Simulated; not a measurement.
We consider rock-salt SrSe, described by PBE0 (plane waves, PAW).

Settings: plane-wave cutoff 460 eV, 8×8×8 k mesh, Fermi–Dirac smearing 0.01 eV, scalar-relativistic PAW data made under PBE.

Computed at the level's own relaxed cell.

Task: Give the computed volume per atom, Γ–Γ gap, pressure derivative B′ of the bulk modulus and bulk modulus B0.

Result: 
- volume per atom = 30.80 Å³/atom
- Γ–Γ gap = 4.52 eV
- pressure derivative B′ of the bulk modulus = 4.3
- bulk modulus B0 = 44.0 GPa

Measured, for comparison: equilibrium volume per atom 30.28 Å³/atom (room temperature, no zero-point or thermal correction; as tabulated in Lucero et al. (2012), arXiv:1111.4515). Computed (rounded) less measured: equilibrium volume per atom +1.7 %.

Spin–orbit coupling is not included.

Static lattice: no zero-point or thermal effects.

Computing time: very roughly 24 core-minutes.
